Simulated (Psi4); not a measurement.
**C2H2O (ethenone) at HF/aug-cc-pVDZ**

Aim: the vertical electron affinity of C2H2O (ethenone) at HF/aug-cc-pVDZ, from 2 runs. 

The calculation is run with Psi4 1.11.

2 further runs of the same task are left out: 2 set aside as unsound or not needed.

**What was measured.**

From NIST CCCBDB, for the gas: dipole moment 1.42 D.

The runs below are set against these values where they give the same quantity.

## Step 1: The structure to begin with

C2H2O has 5 atoms, charge 0, and is taken as a singlet. As SMILES, `C=C=O`. Geometry: relaxed at PBE0-D4/def2-TZVP.

Bond lengths: C1–C2 1.307 Å, C2–O3 1.156 Å, C1–H4 1.080 Å, C1–H5 1.080 Å. Angles: C1–C2–O3 180.0°, C2–C1–H4 119.5°, C2–C1–H5 119.5°, H4–C1–H5 121.1°.

## Step 2: Energy and gradient at HF/aug-cc-pVDZ

job.dat

```
memory 1600 mb

molecule molecule1 {
  C     -0.361800     0.279000    -0.270700
  C      0.535300    -0.429800     0.362500
  O      1.329000    -1.057000     0.922700
  H     -1.204100    -0.217300    -0.729100
  H     -0.248500     1.351400    -0.326800
  symmetry c1
}

set basis aug-cc-pVDZ
set puream true
set e_convergence 1e-09
set d_convergence 1e-08
set scf_type pk

energy_value, wavefunction = gradient("hf", return_wfn=True)
oeprop(wavefunction, "DIPOLE", "MULLIKEN_CHARGES", "WIBERG_LOWDIN_INDICES", title="HF")
```

Launch:

```console
psi4 -i job.dat -o job.out -n 1
```

job.out:

```text
Psi4 1.11 release

gradient() will perform analytic gradient computation.

   => Loading Basis Set <=

    Name: AUG-CC-PVDZ
    Role: ORBITAL
    Keyword: BASIS

         ---------------------------------------------------------
                                   SCF
                              RHF Reference
                        1 Threads,   1525 MiB Core
         ---------------------------------------------------------

  ==> Geometry <==

    Molecular point group: c1
    Full point group: C1

    Geometry (in Angstrom), charge = 0, multiplicity = 1:

       Center              X                  Y                   Z               Mass
    ------------   -----------------  -----------------  -----------------  -----------------
         C           -0.882508899110     0.697305502818    -0.622895819771    12.000000000000
         C            0.014591100890    -0.011494497182     0.010304180229    12.000000000000
         O            0.808291100890    -0.638694497182     0.570504180229    15.994914619570
         H           -1.724808899110     0.201005502818    -1.081295819771     1.007825032230
         H           -0.769208899110     1.769705502818    -0.678995819771     1.007825032230

  Running in c1 symmetry.

  Rotational constants: A =      9.46126  B =      0.34632  C =      0.33410 [cm^-1]
  Rotational constants: A = 283641.57889  B =  10382.56017  C =  10015.93192 [MHz]
  Nuclear repulsion =   58.789494011643441

  Charge       = 0
  Multiplicity = 1
  Electrons    = 22
  Nalpha       = 11
  Nbeta        = 11

  ==> Algorithm <==

  SCF Algorithm Type is PK.
  DIIS enabled.
  MOM disabled.
  Fractional occupation disabled.
  Guess Type is SAD.
  Energy threshold   = 1.00e-09
  Density threshold  = 1.00e-08
  Integral threshold = 1.00e-12

  ==> Primary Basis <==

  Basis Set: AUG-CC-PVDZ
    Blend: AUG-CC-PVDZ
    Number of shells: 37
    Number of basis functions: 87
    Number of Cartesian functions: 93
    Spherical Harmonics?: true
    Max angular momentum: 2

  ==> Integral Setup <==

  Using in-core PK algorithm.
   Calculation information:
      Number of atoms:                   5
      Number of AO shells:              37
      Number of primitives:             89
      Number of atomic orbitals:        93
      Number of basis functions:        87

      Integral cutoff                 1.00e-12
      Number of threads:                 1

  Performing in-core PK
  Using 14657412 doubles for integral storage.
  We computed 247391 shell quartets total.
  Whereas there are 247456 unique shell quartets.

  ==> DiskJK: Disk-Based J/K Matrices <==

    J tasked:                  Yes
    K tasked:                  Yes
    wK tasked:                  No
    Memory [MiB]:             1144
    Schwarz Cutoff:          1E-12

  Minimum eigenvalue in the overlap matrix is 8.1243016813E-05.
  Reciprocal condition number of the overlap matrix is 1.0268890217E-05.
    Using symmetric orthogonalization.

  ==> Pre-Iterations <==

  SCF Guess: Superposition of Atomic Densities via on-the-fly atomic UHF (no occupation information).

   -------------------------
    Irrep   Nso     Nmo
   -------------------------
     A         87      87
   -------------------------
    Total      87      87
   -------------------------

  ==> Iterations <==

                        Total Energy        Delta E     RMS |[F,P]|

   @RHF iter SAD:  -150.86007663760810   -1.50860e+02   0.00000e+00
   @RHF iter   1:  -151.66457337508905   -8.04497e-01   4.74040e-03 ADIIS/DIIS
   @RHF iter   2:  -151.72894520055539   -6.43718e-02   2.48158e-03 ADIIS/DIIS
   @RHF iter   3:  -151.74688956374743   -1.79444e-02   5.53960e-04 ADIIS/DIIS
   @RHF iter   4:  -151.74828991568998   -1.40035e-03   2.05980e-04 ADIIS/DIIS
   @RHF iter   5:  -151.74865178176393   -3.61866e-04   7.03022e-05 DIIS
   @RHF iter   6:  -151.74869530718399   -4.35254e-05   2.85811e-05 DIIS
   @RHF iter   7:  -151.74870992927578   -1.46221e-05   1.17275e-05 DIIS
   @RHF iter   8:  -151.74871199691563   -2.06764e-06   2.45362e-06 DIIS
   @RHF iter   9:  -151.74871207938327   -8.24676e-08   4.29584e-07 DIIS
   @RHF iter  10:  -151.74871208186147   -2.47820e-09   1.53881e-07 DIIS
   @RHF iter  11:  -151.74871208212016   -2.58694e-10   2.02625e-08 DIIS
   @RHF iter  12:  -151.74871208212519   -5.03064e-12   3.55641e-09 DIIS
  Energy and wave function converged.

  ==> Post-Iterations <==

    Orbital Energies [Eh]
    ---------------------

    Doubly Occupied:

       1A    -20.640965     2A    -11.394453     3A    -11.247492
       4A     -1.484972     5A     -1.058114     6A     -0.762567
       7A     -0.682628     8A     -0.659088     9A     -0.646668
      10A     -0.563393    11A     -0.366659

    Virtual:

      12A      0.034316    13A      0.048729    14A      0.070543
      15A      0.106711    16A      0.108449    17A      0.124341
      18A      0.124551    19A      0.142749    20A      0.155542
      21A      0.175777    22A      0.215459    23A      0.224306
      24A      0.247941    25A      0.281321    26A      0.290870
      27A      0.297916    28A      0.321626    29A      0.363718
      30A      0.395452    31A      0.419825    32A      0.461437
      33A      0.477832    34A      0.484524    35A      0.492365
      36A      0.500478    37A      0.564026    38A      0.568496
      39A      0.624882    40A      0.627603    41A      0.675806
      42A      0.684575    43A      0.696130    44A      0.701678
      45A      0.710418    46A      0.759393    47A      0.868997
      48A      0.896886    49A      1.012920    50A      1.039970
      51A      1.091602    52A      1.154216    53A      1.156754
      54A      1.162662    55A      1.222907    56A      1.229266
      57A      1.267535    58A      1.416591    59A      1.452446
      60A      1.544177    61A      1.588851    62A      1.595635
      63A      1.646604    64A      1.647661    65A      1.682438
      66A      1.875660    67A      1.877025    68A      1.935131
      69A      1.991628    70A      2.001964    71A      2.054204
      72A      2.107957    73A      2.290190    74A      2.306600
      75A      2.469428    76A      2.481932    77A      2.612579
      78A      2.692074    79A      2.853518    80A      3.090805
      81A      3.119898    82A      3.576079    83A      3.634107
      84A      3.637995    85A      3.787508    86A      3.903284
      87A      4.187200

    Final Occupation by Irrep:
              A
    DOCC [    11 ]
    NA   [    11 ]
    NB   [    11 ]

  @RHF Final Energy:  -151.74871208212519

   => Energetics <=

    Nuclear Repulsion Energy =             58.7894940116434412
    One-Electron Energy =                -322.0624120277522593
    Two-Electron Energy =                 111.5242059339835947
    Total Energy =                       -151.7487120821252233

Computation Completed

Properties will be evaluated at   0.000000,   0.000000,   0.000000 [a0]

Properties computed using the SCF density matrix

 Multipole Moments:

 ------------------------------------------------------------------------------------
     Multipole            Electronic (a.u.)      Nuclear  (a.u.)        Total (a.u.)
 ------------------------------------------------------------------------------------

 L = 1.  Multiply by 2.5417464519 to convert [e a0] to [Debye]
 Dipole X            :          1.8571031           -2.3341817           -0.4770786
 Dipole Y            :         -1.4674132            1.8444125            0.3769993
 Dipole Z            :          1.3107747           -1.6474784           -0.3367038
 Magnitude           :                                                    0.6950553

 ------------------------------------------------------------------------------------

	total time  =          1 seconds =       0.02 minutes

         ------------------------------------------------------------
                                   SCF GRAD
         ------------------------------------------------------------

  ==> Geometry <==

    Molecular point group: c1
    Full point group: C1

    Geometry (in Angstrom), charge = 0, multiplicity = 1:

       Center              X                  Y                   Z               Mass
    ------------   -----------------  -----------------  -----------------  -----------------
         C           -0.882508899110     0.697305502818    -0.622895819771    12.000000000000
         C            0.014591100890    -0.011494497182     0.010304180229    12.000000000000
         O            0.808291100890    -0.638694497182     0.570504180229    15.994914619570
         H           -1.724808899110     0.201005502818    -1.081295819771     1.007825032230
         H           -0.769208899110     1.769705502818    -0.678995819771     1.007825032230

  Nuclear repulsion =   58.789494011643441

  ==> Basis Set <==

  Basis Set: AUG-CC-PVDZ
    Blend: AUG-CC-PVDZ
    Number of shells: 37
    Number of basis functions: 87
    Number of Cartesian functions: 93
    Spherical Harmonics?: true
    Max angular momentum: 2

  ==> DirectJKGrad: Integral-Direct SCF Gradients <==

    Gradient:                    1
    J tasked:                  Yes
    K tasked:                  Yes
    wK tasked:                  No
    Integrals threads:           1
    Schwarz Cutoff:          1E-12

  -Total Gradient:
     Atom            X                  Y                   Z
    ------   -----------------  -----------------  -----------------
       1        0.005542909078    -0.004435394963     0.003915710135
       2       -0.024077582524     0.019048210436    -0.016993611664
       3        0.021794854463    -0.017231114383     0.015382543792
       4       -0.002499538739    -0.000128336721    -0.001517156346
       5       -0.000760642279     0.002746635632    -0.000787485917

	total time  =          2 seconds =       0.03 minutes

Properties will be evaluated at   0.000000,   0.000000,   0.000000 [a0]

Properties computed using the HF density matrix

 Multipole Moments:

 ------------------------------------------------------------------------------------
     Multipole            Electronic (a.u.)      Nuclear  (a.u.)        Total (a.u.)
 ------------------------------------------------------------------------------------

 L = 1.  Multiply by 2.5417464519 to convert [e a0] to [Debye]
 Dipole X            :          1.8571031           -2.3341817           -0.4770786
 Dipole Y            :         -1.4674132            1.8444125            0.3769993
 Dipole Z            :          1.3107747           -1.6474784           -0.3367038
 Magnitude           :                                                    0.6950553

 ------------------------------------------------------------------------------------
  Mulliken Charges: (a.u.)
   Center  Symbol    Alpha    Beta     Spin     Total
       1     C     2.66143  2.66143  0.00000  0.67714
       2     C     2.96113  2.96113  0.00000  0.07774
       3     O     4.21718  4.21718  0.00000 -0.43435
       4     H     0.58017  0.58017  0.00000 -0.16034
       5     H     0.58009  0.58009  0.00000 -0.16019

   Total alpha = 11.00000, Total beta = 11.00000, Total charge = -0.00000

  Wiberg Bond Indices using Orthogonal Lowdin Orbitals:

  Irrep: 1 Size: 5 x 5

                 1                   2                   3                   4                   5

    1     0.00000000000000     2.05169081532459     0.43950458964801     0.93876984604353     0.93872484715784
    2     2.05169081532459     0.00000000000000     3.03491465662329     0.34301860781348     0.34301343493424
    3     0.43950458964801     3.03491465662329     0.00000000000000     0.03743686490477     0.03743754382738
    4     0.93876984604353     0.34301860781348     0.03743686490477     0.00000000000000     0.16737316212201
    5     0.93872484715784     0.34301343493424     0.03743754382738     0.16737316212201     0.00000000000000

  Atomic Valences:

 #  #
 Irrep: 1
      1:    4.368690098173964
      2:    5.772637514695607
      3:    3.549293655003453
      4:    1.486598480883795
      5:    1.486548988041468

    Psi4 run time: 0:00:03.29
```

It took 4.2 s on 1 thread of Intel Xeon 6975P-C (Granite Rapids), shared host; peak memory 0.31 GiB.

(Continued in part 2 of 2.)
